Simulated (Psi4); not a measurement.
**SVWN5/6-31G(d) (spherical functions) run of C4H8 (cis-2-butene)**

Aim: the vertical ionisation energy of C4H8 (cis-2-butene) at SVWN5/6-31G* (spherical functions), from 2 runs. 

The results are computed with Psi4 1.11.

1 further run of the same task is left out (set aside as unsound or not needed). Runs told in other sessions of the task aren't counted.

**Measured values to compare with.**

NIST CCCBDB quotes, for the gas: dipole moment 0.26 D.

The results are compared with them further down.

### 1 The structure to begin with

The species is C4H8 (12 atoms), meant as a singlet with charge 0. As SMILES, `C/C=C\C`. The coordinates come from a PBE0-D4/def2-TZVP relaxation.

Bond lengths: C1–C2 1.491 Å, C2–C3 1.330 Å, C3–C4 1.491 Å, C1–H5 1.095 Å, C1–H6 1.095 Å, C1–H7 1.090 Å, C2–H8 1.088 Å, C3–H9 1.088 Å, C4–H10 1.095 Å, C4–H11 1.090 Å, C4–H12 1.095 Å. Some angles: C1–C2–C3 127.6°, C2–C3–C4 127.6°, C1–C2–H8 115.2°, C3–C2–H8 117.2°, C2–C1–H5 110.7°, C2–C1–H6 110.7°, C2–C1–H7 112.9°, C2–C3–H9 117.2°, C4–C3–H9 115.2°, C3–C4–H10 110.7°.

### 2 Energy and forces at SVWN5/6-31G(d) (spherical functions)

input.in reads:

```
memory 2200 mb

molecule m {
  0 1
  C     -1.93128120     2.38067697    -0.19290324
  C     -1.27467696     0.18441837     1.44541372
  C      0.52099749    -1.53241671     1.06212057
  C      2.32050809    -1.68484202    -1.10057649
  H     -3.90118841     2.26706664    -0.81490660
  H     -1.74708960     4.15575341     0.85372157
  H     -0.74562924     2.51203183    -1.87209498
  H     -2.41361490    -0.01260447     3.14552472
  H      0.72223443    -3.01135417     2.47586248
  H      2.11620980    -3.48631793    -2.09733144
  H      2.05670232    -0.17094463    -2.47229089
  H      4.27684706    -1.60148620    -0.43255831
  units au
  symmetry c1
  no_reorient
  no_com
}

set {
  basis 6-31G*
  reference rks
  puream true
  e_convergence 1e-09
  d_convergence 1e-08
  scf_type pk
  dft_radial_points 99
  dft_spherical_points 590
}

gradient('scf', dft_functional={"name": "SVWN5", "x_functionals": {"LDA_X": {}}, "c_functionals": {"LDA_C_VWN": {}}})
```

On the command line:

```
psi4 -n 1 input.in input.out
```

input.out:

```text
[...]
  Running in c1 symmetry.
[...]
  Nuclear repulsion =  117.996749242944063
[...]
  Multiplicity = 1
[...]
  Nalpha       = 16
  Nbeta        = 16
[...]
    Number of basis functions: 72
[...]
   @RKS iter   1:  -155.15050830210433    1.84370e-02   1.37699e-02 ADIIS/DIIS
[...]
   @RKS iter  11:  -155.70167586436057   -6.48015e-12   5.88396e-09 DIIS
[...]
    Orbital Energies [Eh]
    ---------------------
    Doubly Occupied:
       1A     -9.764073     2A     -9.763585     3A     -9.758832
       4A     -9.758798     5A     -0.711411     6A     -0.644640
       7A     -0.579703     8A     -0.460842     9A     -0.423799
      10A     -0.366679    11A     -0.363893    12A     -0.350801
      13A     -0.332980    14A     -0.309412    15A     -0.282436
      16A     -0.203736
[...]
  @RKS Final Energy:  -155.70167586436057
   => Energetics <=
    Nuclear Repulsion Energy =            117.9967492429440625
    One-Electron Energy =                -443.4003460217976453
    Two-Electron Energy =                 192.8482301760251687
    DFT Exchange-Correlation Energy =     -23.1463092615321706
    Empirical Dispersion Energy =           0.0000000000000000
    VV10 Nonlocal Energy =                  0.0000000000000000
    Total Energy =                       -155.7016758643605669
[...]
 Multipole Moments:
 ------------------------------------------------------------------------------------
     Multipole            Electronic (a.u.)      Nuclear  (a.u.)        Total (a.u.)
 ------------------------------------------------------------------------------------
 L = 1.  Multiply by 2.5417464519 to convert [e a0] to [Debye]
 Dipole X            :          1.8423565           -1.8222440            0.0201124
 Dipole Y            :          3.2970344           -3.2608359            0.0361986
 Dipole Z            :         -6.1381965            6.0702539           -0.0679426
 Magnitude           :                                                    0.0795679
[...]
  -Total Gradient:
     Atom            X                  Y                   Z
    ------   -----------------  -----------------  -----------------
       1       -0.002620570818     0.009695267656    -0.007627925688
       2        0.003599120498    -0.010042116956     0.006726415038
       3       -0.008391521700     0.001460501647     0.009294429348
       4        0.007851284444    -0.000324871918    -0.009837341270
       5        0.007911383020    -0.000025710088     0.002717201459
       6       -0.000527547082    -0.007422989149    -0.003816570053
       7       -0.005785383703    -0.000167269623     0.007675640638
       8        0.005252805685     0.000471074626    -0.007346163799
       9       -0.001257259253     0.006674959293    -0.005966167904
      10        0.000393472290     0.007134209349     0.004303316544
      11        0.001624954636    -0.007227695947     0.006075846717
      12       -0.008050674745    -0.000225240366    -0.002198910851
[...]
```

It took 10 s on 1 thread of AMD EPYC 9R45 (Zen 5), shared host; peak memory 0.61 GiB.

### 3 The doublet cation

run.py reads:

```python
import psi4

psi4.set_memory(2200000000)
psi4.set_num_threads(1)
psi4.core.set_output_file('output.dat', False)

molecule = psi4.geometry("""
1 2
C
C 1 1.491
C 2 1.330213 1 127.60258
C 3 1.490997 2 127.60539 1 -0.00738
H 1 1.094813 2 110.72591 3 120.93134
H 1 1.094802 5 106.49782 2 -120.44337
H 1 1.089991 6 107.84562 5 115.54079
H 2 1.08789 3 117.15469 4 179.97503
H 3 1.087896 2 117.15483 8 0.01512
H 4 1.094844 3 110.72179 9 58.95543
H 4 1.090038 10 107.84637 3 -124.01366
H 4 1.094829 11 107.8486 10 114.65285
units angstrom
symmetry c1
no_reorient
no_com
""")

psi4.set_options({
    'basis': '6-31G*',
    'reference': 'uks',
    'puream': True,
    'e_convergence': 1e-09,
    'd_convergence': 1e-08,
    'scf_type': 'pk',
    'dft_radial_points': 99,
    'dft_spherical_points': 590,
    'maxiter': 100,
})

energy_value, wavefunction = psi4.gradient('scf', dft_functional={"name": "SVWN5", "x_functionals": {"LDA_X": {}}, "c_functionals": {"LDA_C_VWN": {}}}, molecule=molecule, return_wfn=True)
psi4.oeprop(wavefunction, 'MULLIKEN_CHARGES', 'LOWDIN_CHARGES', 'WIBERG_LOWDIN_INDICES')
print('gradient / Eh bohr^-1')
print(energy_value.np.round(6))
print(f'energy = {wavefunction.energy():.10f} Eh')
for k, v in sorted(psi4.core.scalar_variables().items()):
    print(f'{k:45s} {v:18.10f}')
```

On the command line:

```
python run.py
```

output.dat:

```text
[...]
  Running in c1 symmetry.
[...]
  Nuclear repulsion =  117.996742388638680
[...]
  Multiplicity = 2
[...]
  Nalpha       = 16
  Nbeta        = 15
[...]
    Number of basis functions: 72
[...]
   @UKS iter   1:  -155.02273674481870    1.46208e-01   1.12465e-02 ADIIS/DIIS
[...]
   @UKS iter  12:  -155.37025574699865   -3.60956e-12   2.06691e-09 DIIS
[...]
   @S^2 Observed:                7.509240912E-01
[...]
    Orbital Energies [Eh]
    ---------------------
    Alpha Occupied:
       1A    -10.062082     2A    -10.061613     3A     -9.986271
       4A     -9.986237     5A     -0.989888     6A     -0.884924
       7A     -0.832190     8A     -0.706754     9A     -0.678600
      10A     -0.612302    11A     -0.611391    12A     -0.581063
      13A     -0.561834    14A     -0.549171    15A     -0.522560
      16A     -0.485967
    Alpha Virtual:
      17A     -0.278886    18A     -0.127664    19A     -0.113108
      20A     -0.074667    21A     -0.061037    22A     -0.053772
      23A     -0.052190    24A     -0.050743    25A     -0.040491
[...]
  @UKS Final Energy:  -155.37025574699865
   => Energetics <=
    Nuclear Repulsion Energy =            117.9967423886386797
    One-Electron Energy =                -435.4815394416284562
    Two-Electron Energy =                 184.9355256076994181
    DFT Exchange-Correlation Energy =     -22.8209843017082896
    Empirical Dispersion Energy =           0.0000000000000000
    VV10 Nonlocal Energy =                  0.0000000000000000
    Total Energy =                       -155.3702557469986516
  UHF NO Occupations:
  HONO-2 :   14  A 1.9999049
  HONO-1 :   15  A 1.9998852
[...]
 Multipole Moments:
 ------------------------------------------------------------------------------------
     Multipole            Electronic (a.u.)      Nuclear  (a.u.)        Total (a.u.)
 ------------------------------------------------------------------------------------
 L = 1.  Multiply by 2.5417464519 to convert [e a0] to [Debye]
 Dipole X            :          0.0003540           -0.0010805           -0.0007264
 Dipole Y            :          1.2276723           -1.1084083            0.1192640
 Dipole Z            :          1.5939324           -1.4390428            0.1548896
 Magnitude           :                                                    0.1954871
[...]
  -Total Gradient:
     Atom            X                  Y                   Z
    ------   -----------------  -----------------  -----------------
       1       -0.000120548754     0.022420160235    -0.037605135817
       2        0.000012552277    -0.062110539967     0.081654259804
       3        0.000043112426     0.094805861778    -0.039213831295
       4       -0.000038607241    -0.042066247818     0.012096406156
       5        0.008051611657    -0.012426493714     0.003824725525
       6       -0.007967627185    -0.012470584475     0.003811748876
       7        0.000014293695     0.008131386111     0.003383026247
       8        0.000001358020    -0.009849052207    -0.003998872957
       9       -0.000011501111    -0.001353383421    -0.010539868756
      10        0.008002836774     0.006857476933    -0.011047302318
      11       -0.000003876045     0.001192664519     0.008693468511
      12       -0.007983611160     0.006868625824    -0.011058789008
[...]
  Mulliken Charges: (a.u.)
   Center  Symbol    Alpha    Beta     Spin     Total
       1     C     3.33011  3.29589  0.03422 -0.62600
       2     C     3.20441  2.80655  0.39786 -0.01096
       3     C     3.20441  2.80656  0.39784 -0.01097
       4     C     3.33010  3.29588  0.03422 -0.62598
       5     H     0.36878  0.32464  0.04414  0.30658
       6     H     0.36874  0.32478  0.04397  0.30648
       7     H     0.37439  0.37749 -0.00310  0.24812
       8     H     0.35357  0.37065 -0.01708  0.27579
       9     H     0.35357  0.37065 -0.01708  0.27578
      10     H     0.36876  0.32470  0.04406  0.30653
      11     H     0.37439  0.37749 -0.00310  0.24811
[...]
```

On the terminal:

```text
gradient / Eh bohr^-1
[[-1.2100e-04  2.2420e-02 -3.7605e-02]
 [ 1.3000e-05 -6.2111e-02  8.1654e-02]
 [ 4.3000e-05  9.4806e-02 -3.9214e-02]
 [-3.9000e-05 -4.2066e-02  1.2096e-02]
 [ 8.0520e-03 -1.2426e-02  3.8250e-03]
 [-7.9680e-03 -1.2471e-02  3.8120e-03]
 [ 1.4000e-05  8.1310e-03  3.3830e-03]
 [ 1.0000e-06 -9.8490e-03 -3.9990e-03]
 [-1.2000e-05 -1.3530e-03 -1.0540e-02]
 [ 8.0030e-03  6.8570e-03 -1.1047e-02]
 [-4.0000e-06  1.1930e-03  8.6930e-03]
 [-7.9840e-03  6.8690e-03 -1.1059e-02]]
energy = -155.3702557470 Eh
CURRENT ENERGY                                   -155.3702557470
CURRENT REFERENCE ENERGY                         -155.3702557470
DD SOLVATION ENERGY                                 0.0000000000
DFT FUNCTIONAL TOTAL ENERGY                      -155.3702557470
DFT TOTAL ENERGY                                 -155.3702557470
DFT VV10 ENERGY                                     0.0000000000
DFT XC ENERGY                                     -22.8209843017
GRID ELECTRONS ALPHA                               16.0000010760
GRID ELECTRONS BETA                                15.0000011073
GRID ELECTRONS TOTAL                               31.0000021833
NUCLEAR REPULSION ENERGY                          117.9967423886
ONE-ELECTRON ENERGY                              -435.4815394416
PCM POLARIZATION ENERGY                             0.0000000000
PE ENERGY                                           0.0000000000
SCF ITERATION ENERGY                             -155.3702557470
SCF ITERATIONS                                     12.0000000000
SCF TOTAL ENERGY                                 -155.3702557470
TWO-ELECTRON ENERGY                               184.9355256077
XC GRID RADIAL POINTS                              99.0000000000
XC GRID SPHERICAL POINTS                          590.0000000000
XC GRID TOTAL POINTS                           655362.0000000000
```

It took 17 s on 1 thread of AMD EPYC 9R45 (Zen 5), shared host; peak memory 0.61 GiB.

### 4 Results

Level: SVWN5/6-31G* (spherical functions).

| quantity | value |
| --- | --- |
| singlet C4H8: total energy | -155.70168 Eh |
| singlet C4H8: dipole moment | 0.20 D |
| singlet C4H8: HOMO energy | -5.54 eV |
| singlet C4H8: LUMO energy | 0.07 eV |
| singlet C4H8: HOMO–LUMO gap | 5.61 eV |
| singlet C4H8: largest force on an atom | 0.649 eV/Å |
| doublet cation: total energy | -155.37026 Eh |
| doublet cation: HOMO energy (highest over α and β) | -13.22 eV |
| doublet cation: LUMO energy (lowest over α and β) | -12.43 eV |
| doublet cation: ⟨S²⟩ | 0.751 |
| doublet cation: largest force on an atom | 5.276 eV/Å |
| vertical ionisation energy (to the doublet cation) | 9.018 eV |

What this shows: Removing an electron at fixed nuclei costs 9.02 eV (208 kcal/mol). The largest force (singlet C4H8) is 0.65 eV/Å: the shape isn't a stationary point for this species at this level. −ε(HOMO) before ionisation, 5.54 eV, is 3.47 eV below this ionisation energy. At SVWN5/6-31G*: Experiment gives 0.26 D for the dipole moment (NIST CCCBDB), so the computed value is 0.06 D (22 %) too low.
